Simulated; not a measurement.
Relaxing MgSb2

The calculation used an electronic-structure code, DFT PBE, scalar-relativistic, plane waves, PAW.

The start is a database structure of MgSb2, space group Cm (No. 8).

Input of the last, converged step (default PAW datasets):

```yaml
crystal:
  lattice:
    - [5.7727456036, -2.6822520393, -0.4913269452]
    - [5.7727456036, 2.6822520393, -0.4913269452]
    - [-2.721069495, 0.0, 5.4119331783]
  atoms:
    - { symbol: Mg, position: [0.3630392807, 0.3630392807, 0.058335569] }
    - { symbol: Mg, position: [0.0259390681, 0.0259390681, 0.7203923314] }
    - { symbol: Sb, position: [1.0242160511, 1.0242160511, 0.2201628486] }
    - { symbol: Sb, position: [0.6945357285, 0.6945357285, 0.3771664654] }
    - { symbol: Sb, position: [0.3645322483, 0.3645322483, 0.5613215532] }
    - { symbol: Sb, position: [0.6944046234, 0.6944046234, 0.8959542324] }
basis:
  ecutwfc: 420
kpoints:
  mp_grid: { grid: [8, 8, 8] }
hamiltonian:
  xc: pbe
scf:
  occupations: { method: gaussian, width: 0.1 }
output:
  forces: true
  stress: true
  eigenvalues: true
relax:
  adjacent_minimum: "off"
  f_tol: 0.01
  max_steps: 80
  cell: { stress_tol: 0.05 }
```

Launched as:

```bash
dft run input.yaml --threads 4 --pin off --max-ram 10240MiB --backend cpu --events-out ev --progress --plain --runs-dir out
```

Time: 4.2 min on 4 threads of Intel(R) Xeon(R) Platinum 8259CL CPU @ 2.50GHz (Skylake/Cascade Lake), on a shared host, peak memory 1.2 GiB.

End of the output:

```
SCF converged after 5 iterations
Free energy (F): -29786.226420 eV
Harris-Foulkes:  -29786.226420 eV  (|F-HF|=1.46e-11)
Internal energy: -29786.214924 eV  (E = F + TS)
E sigma→0 (E₀):  -29786.220672 eV
Entropy (-TS):   -0.011496 eV (-1.916 meV/atom)
Fermi energy:    9.101137 eV
--- Per-component energies (eV) ---
  E_band       = -1361.365990
  E_kinetic    = 978.236035
  E_local      = -9388.365810  (includes V_loc(G=0)·N_el)
  E_nonlocal   = 1640.155938
  E_hartree    = 3952.492700
  E_xc         = -611.218564
  E_vxc        = -459.249963  (∫ρ·V_xc dr)
  E_paw        = -18887.813118  (= ΣΔE_a)
  E_vpaw       = -2037.127730  (= ΣTr[D̂ρ^β])
  E_aug_tail   = -0.000012  (compensation charges beyond the density's cutoff)
  E_ewald      = -7469.702092
  E_smearing   = -0.011496  (= −TS)
  E_closure    =  0.000000  (closes the sum)
  Σ components = -29786.226420   (vs F -29786.226420, Δ=0.00e0)
--- Forces (eV/Å), atoms counted from 1 ---
  atom   1  Mg    -0.00156489     0.00000000     0.00131115
  atom   2  Mg    -0.00018630     0.00000000     0.00186099
  atom   3  Sb     0.00437507     0.00000000    -0.00092530
  atom   4  Sb    -0.00167700     0.00000000     0.00359020
  atom   5  Sb    -0.00165038     0.00000000    -0.00427730
  atom   6  Sb     0.00070422     0.00000000    -0.00156128
  max |Σ_I F_I| component: 1.55e-6 eV/Å
--- Stress (GPa, compression-positive) ---
       -0.009301       0.000000      -0.010967
        0.000000      -0.029632       0.000000
       -0.010967       0.000000       0.008121
  P = ⅓ Tr σ = -0.0103 GPa (-0.103 kbar)
--- Relaxed structure (6 steps of the walk, 6 accepted, 1 SCFs on fresh bases) ---
  F+E_penalty+E_count = -29786.22642003 eV   max|allowed force component| = 4.375e-3 eV/Å   (the final SCF, on the basis selected at the relaxed cell)
  cell:  # Å, volume = 159.8360 Å³
    - [5.778946, -2.669789, -0.482525]
    - [5.778946, 2.669789, -0.482525]
    - [-2.716189, 0.000000, 5.406666]
  atoms:
    - { symbol: Mg, position: [0.362364, 0.362364, 0.056875] }
    - { symbol: Mg, position: [0.026538, 0.026538, 0.720978] }
    - { symbol: Sb, position: [1.022899, 1.022899, 0.217542] }
    - { symbol: Sb, position: [0.694443, 0.694443, 0.388222] }
    - { symbol: Sb, position: [0.365978, 0.365978, 0.560689] }
    - { symbol: Sb, position: [0.694446, 0.694446, 0.889027] }
```

Total energies depend on the potentials used, so only differences within one code and one set of settings carry meaning.

The result has space group Immm (No. 71). Around Mg lie 7 Sb at 3.03–3.29 Å and 1 Mg at 3.32 Å; around Sb on Wyckoff site j (2 atoms of the primitive cell) lie 4 Mg at 3.03–3.11 Å and 4 Sb at 3.16–3.40 Å; Sb on Wyckoff site c (1 atom of the primitive cell) has 6 Sb at 3.03–3.16 Å and 2 Mg at 3.29 Å; Sb on Wyckoff site b (1 atom of the primitive cell) is coordinated by 2 Sb at 3.03 Å, 4 Mg at 3.14 Å and 2 Sb at 3.25 Å.

Against the elements it lies at -0.11 eV/atom. Energies over the elements count from the elements' standard structures at the same level, with no empirical corrections.

The k mesh leaves about 4 meV/atom of noise in metals. Spin–orbit coupling is left out.

A structure relaxed within its symmetry needn't be a true minimum.